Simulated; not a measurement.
**Computed properties of Tc**

Tc:
```
CELL_PARAMETERS angstrom
      2.73112     0.00000     0.00000
     -1.36556     2.36522     0.00000
      0.00000     0.00000     4.37229
ATOMIC_POSITIONS crystal
  Tc 0.33333 0.66667 0.75000
  Tc 0.66667 0.33333 0.25000
```

Space group P6_3/mmc (No. 194), hcp (Mg type); conventional cell a = 2.7311 Å, b = 2.7311 Å, c = 4.3723 Å, α = 90.00°, β = 90.00°, γ = 120.00°.

Method: DFT-r²SCAN+D4 with PAW potentials. Geometry: relaxed at this level of theory. Other levels are named where they apply.

**Cell and energy**

```
Quantity               Value
---------------  -----------
Volume per atom     14.12 Å³
Density          11.51 g/cm³
```

**Electronic structure**

```
Item                                                                        Result
------------------------------------  --------------------------------------------
Electronic character                                             metallic (no gap)
Density of states at the Fermi level  0.86 states/eV per atom (mean over ±0.08 eV)
```

**Mechanics**

```
Item                                                                                         Result
--------------------------------------------  -----------------------------------------------------
Bulk modulus (Birch–Murnaghan fit)                                                          325 GPa
Pressure derivative B′                                                                          4.4
Elastic constants (relaxed ions, GPa)         C11 = 513, C12 = 250, C13 = 207, C33 = 569, C44 = 140
Mechanical stability                                         stable (all eigenvalues of C positive)
Hill bulk and shear moduli                                                          325 and 143 GPa
Young's modulus                                                                             375 GPa
Poisson's ratio                                                                                0.31
Debye temperature from the elastic constants                                                  486 K
```

Measured values beside these (the calculation is for a static lattice, so differences also hold thermal and zero-point effects unless the basis says static lattice):

| quantity | measured | r²SCAN+D4 | basis and source |
|---|---|---|---|
| B₀ (GPa) | 303 | 325 | static lattice; 0 K; zero-point energy and finite temperature contributions removed; as given in Vázquez-Parga, Fernández-Martínez, Viñes, J. Chem. Theory Comput. (2023), doi:10.1021/acs.jctc.3c00612 |

The r²SCAN+D4 relaxation kept the symmetry of its start. The run is not spin-polarised. The pairwise dispersion correction was not fitted to metals. As this level gives no gap, shear constants depend on the k-mesh and smearing (Fermi–Dirac, 0.1 eV here). Axis ratios of metals converge slowly with the k-mesh, so a and c are less sure than the volume. Spin–orbit coupling is left out wherever it is not named.

Potentials: the later of the program's two PAW sets.
